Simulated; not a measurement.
**Bi2Te3, first-principles data**

Bi₂Te₃:
```
Bi2Te3
1.0
    2.19364     1.26650    10.09152
   -2.19364     1.26650    10.09152
    0.00000    -2.53300    10.09152
Bi Te
2 3
Cartesian
  0.00000   0.00000  12.11466
  0.00000   0.00000  18.15990
  0.00000   0.00000   0.00000
  0.00000   0.00000  23.93866
  0.00000   0.00000   6.33590
```

Space group R-3m (No. 166); conventional cell a = b = 4.3873 Å, c = 30.2746 Å, α = β = 90.00°, γ = 120.00°.

Method: DFT-PBE+D3(BJ) with PAW potentials. Structure relaxed to zero pressure with the same functional. Other levels are named where they apply.

Cell and energy:

```json
{
 "volume_per_atom": "33.64 Å³",
 "density": "7.90 g/cm³",
 "Formation energy from the elements (no fitted shifts)": "-0.23 eV/atom"
}
```

Electronic structure:

```json
{
 "band_gap": "0.26 eV (direct)",
 "valence_band_maximum": "at Γ",
 "conduction_band_minimum": "at Γ",
 "electron_effective_mass": "0.073, 0.073, 0.13 mₑ (principal values)",
 "hole_effective_mass": "0.051, 0.051, 0.14 mₑ (principal values)",
 "HSE06 gap on the PBE+D3(BJ) cell": "0.61 eV",
 "Gap with spin–orbit coupling": "about 0.15 eV on the mesh and path"
}
```

Mechanics:

```json
{
 "Bulk modulus (Birch–Murnaghan fit)": "34.5 GPa",
 "Pressure derivative B′": "9.3",
 "Elastic constants (relaxed ions, GPa)": "C11 = 74.9, C12 = 18.3, C13 = 27.3, C14 = -18.3, C33 = 49.4, C44 = 34.8",
 "mechanical_stability": "stable (all eigenvalues of C positive)",
 "hill_bulk_and_shear_moduli": "38.0 and 23.3 GPa",
 "Young's modulus": "58.1 GPa",
 "Poisson's ratio": "0.25",
 "debye_temperature_from_the_elastic_constants": "176 K"
}
```

Phonons:

```json
{
 "Highest zone-centre frequency (without LO–TO term)": "141 cm⁻¹",
 "zone_centre_stability": "no imaginary mode at Γ"
}
```

Charges:

```json
{
 "bader_charges": "Bi +0.68, Te -0.61 to -0.38 e"
}
```

Measured values beside these (the calculation is for a static lattice, so differences also hold thermal and zero-point effects unless the basis says static lattice):

```tsv
quantity	measured	PBE+D3(BJ)	basis and source
a (Å)	4.386	4.387	temperature not stated; as given in Xin Luo, Michael B. Sullivan, Su Ying Quek, Physical Review B (2012), arXiv:1308.1523
c (Å)	30.497	30.275	temperature not stated; as given in Xin Luo, Michael B. Sullivan, Su Ying Quek, Physical Review B (2012), arXiv:1308.1523
B₀ (GPa)	37.0	34.5	temperature not stated; sources disagree; as given in Cormac Toher, Corey Oses, Jose J. Plata et al., Physical Review Materials (2017), arXiv:1611.05714
K_Hill (GPa)	37.0	38.0	temperature not stated; as given in Cormac Toher, Corey Oses, Jose J. Plata et al., Physical Review Materials (2017), arXiv:1611.05714
C11 (GPa)	68.5	74.9	temperature not stated; as given in arXiv:1811.08464
C12 (GPa)	21.8	18.3	temperature not stated; as given in arXiv:1811.08464
C13 (GPa)	27.0	27.3	temperature not stated; as given in arXiv:1811.08464
C33 (GPa)	47.7	49.4	temperature not stated; as given in arXiv:1811.08464
C44 (GPa)	27.4	34.8	temperature not stated; as given in arXiv:1811.08464
```

The cell was relaxed with PBE+D3(BJ) under the symmetry of its start. The references are the lowest solids computed at this level, not always the standard phases. Scalar-relativistic: spin–orbit coupling is off unless named, which matters more the heavier the elements.

Potentials: the later of the program's two PAW sets.
